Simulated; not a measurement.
Na (bcc (W type)): measured values beside static-lattice DFT from the program (plane waves, PAW), each functional on its own relaxed cell.

Basis and source of the measured values:
- a, V: static lattice; 0 K; static lattice: zero-point anharmonic expansion removed; as given in Daniel Mejia-Rodriguez, S. B. Trickey, Physical review. B. (2018), arXiv:1807.09216
- B₀: static lattice; 0 K; 0 K value with the zero-point phonon effect removed; as given in Daniel Mejia-Rodriguez, S. B. Trickey, Physical review. B. (2018), arXiv:1807.09216
- C11, C12, C44: temperature not stated; as given in arXiv:1601.06701

```tsv
quantity	measured	LDA	PBE	PBEsol	r²SCAN
a (Å)	4.214	4.053	4.197	4.171	4.224
V (Å³/atom)	37.42	33.29	36.97	36.29	37.68
B₀ (GPa)	7.9	9.1	7.8	7.9	7.6
C11 (GPa)	8.2	10.2	8.7	8.8	8.7
C12 (GPa)	6.7	8.6	7.3	7.4	7.1
C44 (GPa)	5.5	7.0	6.2	6.4	6.3
```

Errors where the measurement is reduced to the static lattice: a: LDA -3.8 %, PBE -0.4 %, PBEsol -1.0 %, r²SCAN 0.2 %; V: LDA -11.0 %, PBE -1.2 %, PBEsol -3.0 %, r²SCAN 0.7 %; B₀: LDA 15.8 %, PBE -1.6 %, PBEsol -0.2 %, r²SCAN -3.2 %.

Where the basis is not the static lattice, differences also hold thermal and zero-point effects, which the calculations leave out.

All cells were relaxed under the symmetry of their starts (and spin orders); stability against distortions was not tested throughout.

Potentials: the earlier of the program's two PAW sets. The files were generated under PBE; for other functionals the program regenerates the frozen cores, and for LDA and PBEsol the local potential too.

The program is a plane-wave DFT code.
